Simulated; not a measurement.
# AlSiH (triplet): trial inputs and their diagnosis at distance Si1–Al2 = 2.972 Å

2 inputs are run for AlSiH (triplet) as typed; the log has to tell whether the result can be used and what must change.

The runs use an electronic-structure code, Gaussian basis; the settings change from run to run.

31 further runs of the same task are left out: 2 for a mislabelled method, 23 that didn't finish, 6 set aside as unsound or not needed.

### 1 The system

The geometry derives from a PBE0/def2-TZVP stationary point (not a proven minimum). One bond is set to the value named and the two fragments are kept rigid.

3 atoms, charge 0, spin multiplicity 3.

Atoms are counted from 1 here; the program's logs count them from 0.

Bond lengths: Si1–H3 1.598 Å.

### 2 Input 1

The input, in.yaml:

```yaml
crystal:
  periodic: [false, false, false]
  atoms:
    - {symbol: Si, position_ang: [0.000000, -0.038790, 1.445239]}
    - {symbol: Al, position_ang: [0.000000, -0.008742, -1.526609]}
    - {symbol: H, position_ang: [0.000000, 1.314894, 0.595258]}
basis:
  gaussian: {orbitals: 6-31G}
magnetization: {spin_polarized: false, initial_magnetization: 3}
correlation: {active_space: {ras: {orbitals: [12, 3, 13], electrons: 27, max_holes: 2, max_particles: 2}, fixed_orbitals: true}}
```

Started as:

```
$ dft run in.yaml --threads 1 --pin off --events-out ev --progress --plain --max-ram 2393MiB
```

Standard output:

```text
Error: a molecule whose nuclei and cores have a total charge of 28 cannot have a net charge of 0 together with 3 unpaired electrons
```

Run time: 0.03 s. Hardware: 1 thread of Intel Xeon Platinum 8259CL at 2.50GHz, shared host.

What is wrong: The run was refused. The number of unpaired electrons doesn't fit the electron count. To mend it, make charge and initial_magnetization agree.

### 3 Input 2

The input, in.yaml:

```yaml
crystal:
  periodic: [false, false, false]
  atoms:
    - {symbol: Si, position_ang: [0.000000, -0.038790, 1.445239]}
    - {symbol: Al, position_ang: [0.000000, -0.008742, -1.526609]}
    - {symbol: H, position_ang: [0.000000, 1.314894, 0.595258]}
basis:
  gaussian: {orbitals: def2-mTZVP}
magnetization: {spin_polarized: false, initial_magnetization: 2}
correlation: {method: fic_mrcisd_q, electrons: outside_noble_gas, active_space: {window: {electrons: 2, orbitals: 200}}}
```

The command is unchanged.

Standard output:

```text
Functional definition: HF
  name "HF"
  cite "Fock, Z. Phys. 61, 126 (1930) doi:10.1007/BF01340294"
  parent pbe
  exchange = exact_x
  correlation = 0
410 factors; integrals over basis functions are off by at most 6.3e-4 eV
mean field evaluation 1: about -14457.4770 eV, gradient 7.2e0 eV
mean field evaluation 2: about -14457.5359 eV, gradient 7.2e0 eV
mean field evaluation 4: about -14458.1317 eV, gradient 1.4e0 eV
mean field evaluation 8: about -14458.1714 eV, gradient 1.9e-1 eV
mean field evaluation 16: about -14455.2334 eV, gradient 1.1e1 eV
mean field evaluation 32: about -14457.2418 eV, gradient 1.4e0 eV
mean field evaluation 64: about -14458.1577 eV, gradient 7.3e-1 eV
mean field -14458.17397066 eV, -531.3280933195 hartree, gradient 2.1e-6 eV, S^2 2.000000; 8 other end points of the search recorded, 0 dependent functions left out
reference -14458.17397066 eV, -531.3280933195 hartree; 15, 13 occupied and 32, 34 virtual orbitals, 410 factors
Error: 2 electrons in 200 orbitals form no window around the highest filled level of the reference
```

Run time: 1.9 s. Hardware: 1 thread of Intel Xeon Platinum 8259CL at 2.50GHz, shared host.

What is wrong: The run stopped with an error. The active window can't be built from these electrons and orbitals. To mend it, choose counts that fit the spin, the electrons and the basis.

### 4 Summary

```csv
input,level,ended,cause,time
1,CISD/6-31G,refused,the number of unpaired electrons doesn't fit the electron count,0.03 s
2,"MRCISD+Q(2,200)/def2-mTZVP",stopped by an error,the active window can't be built from these electrons and orbitals,1.9 s
```

1 refused, 1 stopped by an error.
